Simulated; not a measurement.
# NH3 (triplet): correlated methods under varied settings at distance H1–H2 along a hydrogen transfer = 0.879 Å

What do other methods and options give for NH3 (triplet) at this geometry, and how long do they take?

Program: an electronic-structure code, Gaussian basis. Level of theory: the settings change from run to run. These are calculated values, not measurements.

7 further runs of the same task are left out: 5 that didn't finish, 2 set aside as unsound or not needed.

**1. What is computed**

The geometry derives from fragments relaxed apart (PBE0/def2-TZVP) and kept rigid, so it is no stationary point. A hydrogen atom is moved between rigid fragments.

4 atoms, charge 0, spin multiplicity 3.

Atoms are counted from 1 here; the program's logs count them from 0.

Bond lengths: H2–N3 1.141 Å, N3–H4 1.040 Å. Angles: H2–N3–H4 105.0°.

**2. CASSCF(8,5)/6-31G***

Contents of in.yaml:

```yaml
crystal:
  periodic: [false, false, false]
  atoms:
    - {symbol: H, position_ang: [-1.848844, 0.059434, 0.000000]}
    - {symbol: H, position_ang: [-0.969844, 0.059434, 0.000000]}
    - {symbol: N, position_ang: [0.171156, 0.059434, 0.000000]}
    - {symbol: H, position_ang: [0.440238, -0.944792, 0.000000]}
basis:
  gaussian: {orbitals: "6-31G*"}
magnetization: {spin_polarized: false, initial_magnetization: 2}
correlation: {active_space: {window: {electrons: 8, orbitals: 5}}}
```

Run with:

```bash
$ dft run in.yaml --threads 1 --pin off --events-out ev --progress --plain --max-ram 2393MiB
```

The program printed:

```text
Functional definition: HF
  name "HF"
  cite "Fock, Z. Phys. 61, 126 (1930) doi:10.1007/BF01340294"
  parent pbe
  exchange = exact_x
  correlation = 0
232 factors; integrals over basis functions are off by at most 8.9e-4 eV
mean field evaluation 1: about -1523.5967 eV, gradient 1.2e1 eV
mean field evaluation 2: about -1523.5963 eV, gradient 1.2e1 eV
mean field evaluation 4: about -1524.0415 eV, gradient 2.0e0 eV
mean field evaluation 8: about -1524.0533 eV, gradient 7.0e-3 eV
mean field -1524.05329044 eV, -56.0079253831 hartree, gradient 9.3e-6 eV, S^2 2.000000; 0 other end points of the search recorded, 0 dependent functions left out
reference -1524.05329044 eV, -56.0079253831 hartree; 6, 4 occupied and 15, 17 virtual orbitals, 232 factors
state -1524.05329044 eV, -56.0079253831 hartree
Total energy: -1524.05329044 eV, -56.0079253831 hartree
```

Run time: 0.12 s. Hardware: 1 thread of Arm Neoverse V1, shared host.

From the report: 25 determinants; active occupations 2.00, 2.00, 2.00, 1.00, 1.00. With so small a space the active step adds no correlation: the energy is the mean field's.

**3. CCSDT on ROHF/6-31G**

in.yaml: that of step 2 with these lines changed.

```diff
@@ -8,4 +8,4 @@
 basis:
-  gaussian: {orbitals: "6-31G*"}
+  gaussian: {orbitals: 6-31G}
 magnetization: {spin_polarized: false, initial_magnetization: 2}
-correlation: {active_space: {window: {electrons: 8, orbitals: 5}}}
+correlation: {method: ccsdt, electrons: valence}
```

The command is unchanged.

The program printed, shortened:

```text
Functional definition: HF
  name "HF"
  cite "Fock, Z. Phys. 61, 126 (1930) doi:10.1007/BF01340294"
  parent pbe
[...]
336 factors; integrals over basis functions are off by at most 6.0e-8 eV
[...]
mean field -1523.56547964 eV, -55.9899986671 hartree, gradient 4.8e-6 eV, S^2 2.000000; 1 other end points of the search recorded, 0 dependent functions left out
determinant -1523.56547964 eV, -55.9899986671 hartree, with singles and doubles -1526.82834231 eV, -56.1099066586 hartree
determinant -1521.02895701 eV, -55.8967831795 hartree, with singles and doubles -1524.18286020 eV, -56.0126869842 hartree
1 core orbitals not correlated: weight in the atoms' cores, before any rotation towards them, 1.000 or more for the frozen orbitals, at most 0.000 for the correlated occupied ones
reference -1523.56547964 eV, -55.9899986671 hartree; 5, 3 occupied and 9, 11 virtual orbitals, 336 factors
second order -2.58547345 eV of doubles, -0.20332767 eV of singles
cycle   1  -3.09122248 eV  change   -3.0e-1 eV  update   4.7e-2
[...]
cycle  13  -3.30946418 eV  change   -2.3e-7 eV  update   9.8e-7
Total energy: -1526.87494382 eV, -56.1116192324 hartree
```

Wall time 0.81 s (1 thread of Arm Neoverse V1, shared host).

From the report: correlation -3.3095 eV; T1 0.024; largest double amplitude 0.05.

**4. BCCD(T) on ROHF/def2-TZVP**

in.yaml: that of step 3 with these lines changed.

```diff
@@ -8,4 +8,4 @@
 basis:
-  gaussian: {orbitals: 6-31G}
+  gaussian: {orbitals: def2-TZVP}
 magnetization: {spin_polarized: false, initial_magnetization: 2}
-correlation: {method: ccsdt, electrons: valence}
+correlation: {method: bccd_t, electrons: all, diis_vectors: 12}
```

Same command.

The program printed, shortened:

```text
Functional definition: HF
  name "HF"
  cite "Fock, Z. Phys. 61, 126 (1930) doi:10.1007/BF01340294"
  parent pbe
[...]
345 factors; integrals over basis functions are off by at most 1.6e-3 eV
[...]
mean field -1524.90303603 eV, -56.0391529578 hartree, gradient 2.2e-6 eV, S^2 2.000000; 1 other end points of the search recorded, 0 dependent functions left out
determinant -1524.90303603 eV, -56.0391529578 hartree, with singles and doubles -1531.51221394 eV, -56.2820357661 hartree
determinant -1522.25611281 eV, -55.9418803233 hartree, with singles and doubles -1528.82154006 eV, -56.1831553246 hartree
reference -1524.90303603 eV, -56.0391529578 hartree; 6, 4 occupied and 43, 45 virtual orbitals, 345 factors
second order -5.78132119 eV of doubles, -0.24392074 eV of singles
cycle   1  -6.57409530 eV  change   -8.0e-1 eV  update   1.4e-2
[...]
cycle   9  -6.58344976 eV  change    5.7e-7 eV  update   9.6e-6
perturbative correction -0.17313405 eV, -0.0063625589 hartree
Total energy: -1531.65961984 eV, -56.2874528329 hartree
```

Wall time 1.4 s (1 thread of Arm Neoverse V1, shared host).

From the report: correlation -6.7566 eV; largest double amplitude 0.03.

**5. MRCISD+Q(6,7)/cc-pVDZ**

in.yaml: that of step 4 with these lines changed.

```diff
@@ -8,4 +8,4 @@
 basis:
-  gaussian: {orbitals: def2-TZVP}
+  gaussian: {orbitals: cc-pVDZ}
 magnetization: {spin_polarized: false, initial_magnetization: 2}
-correlation: {method: bccd_t, electrons: all, diis_vectors: 12}
+correlation: {method: fic_mrcisd_q, electrons: outside_noble_gas, active_space: {window: {electrons: 6, orbitals: 7}}}
```

Same command.

The program printed, shortened:

```text
Functional definition: HF
  name "HF"
  cite "Fock, Z. Phys. 61, 126 (1930) doi:10.1007/BF01340294"
  parent pbe
[...]
267 factors; integrals over basis functions are off by at most 1.4e-3 eV
[...]
mean field -1524.39666318 eV, -56.0205440986 hartree, gradient 4.2e-6 eV, S^2 2.000000; 0 other end points of the search recorded, 0 dependent functions left out
reference -1524.39666318 eV, -56.0205440986 hartree; 6, 4 occupied and 23, 25 virtual orbitals, 267 factors
state -1526.18747827 eV, -56.0863553394 hartree
contracted CI cycle   1: correlation 0.00000000 eV, 0.0000000000 hartree, residual 1.77e1 eV
contracted CI cycle   2: correlation -3.24209292 eV, -0.1191447174 hartree, residual 3.15e0 eV
contracted CI cycle   3: correlation -3.35862908 eV, -0.1234273423 hartree, residual 7.98e-1 eV
contracted CI cycle   4: correlation -3.36710696 eV, -0.1237388986 hartree, residual 2.78e-1 eV
contracted CI cycle   5: correlation -3.36821064 eV, -0.1237794580 hartree, residual 1.07e-1 eV
contracted CI cycle   6: correlation -3.36836558 eV, -0.1237851519 hartree, residual 3.74e-2 eV
contracted CI cycle   7: correlation -3.36838501 eV, -0.1237858658 hartree, residual 1.33e-2 eV
contracted CI cycle   8: correlation -3.36838762 eV, -0.1237859620 hartree, residual 5.14e-3 eV
contracted CI cycle   9: correlation -3.36838798 eV, -0.1237859752 hartree, residual 1.93e-3 eV
contracted CI cycle  10: correlation -3.36838803 eV, -0.1237859769 hartree, residual 6.98e-4 eV
state -1526.18747827 eV, -56.0863553394 hartree; corrected -1529.70124594 eV, -56.2154839196 hartree
Total energy: -1529.70124594 eV, -56.2154839196 hartree
```

It took 5.5 s on 1 thread of Arm Neoverse V1, shared host.

From the report: 600 determinants; active occupations 1.97, 1.97, 1.00, 1.00, 0.03, 0.03, 0.01.

**6. All runs side by side**

Where basis and cores are those of an earlier FCI/6-31G run (-1526.8809 eV), and the state is the same kind, the miss against it is given.

```csv
level,correlated,functions,energy (eV),from FCI (meV),time
"CASSCF(8,5)/6-31G*",,21,-1524.0533,,0.12 s
CCSDT on ROHF/6-31G,valence,15,-1526.8749,6.0,0.81 s
BCCD(T) on ROHF/def2-TZVP,all,49,-1531.6596,,1.4 s
"MRCISD+Q(6,7)/cc-pVDZ",outside noble gas,29,-1529.7012,,5.5 s
```

**7. Results**

| quantity | value |
| --- | --- |
| runs | 4 |
| quickest | CASSCF(8,5)/6-31G*, 0.12 s |
| slowest | MRCISD+Q(6,7)/cc-pVDZ, 5.5 s |

What this shows: Total energies in different bases, with other cores or another treatment of relativity can't be set against each other. MRCISD+Q(6,7)/cc-pVDZ took 46 times as long as CASSCF(8,5)/6-31G*; the jobs differ in more than the method.
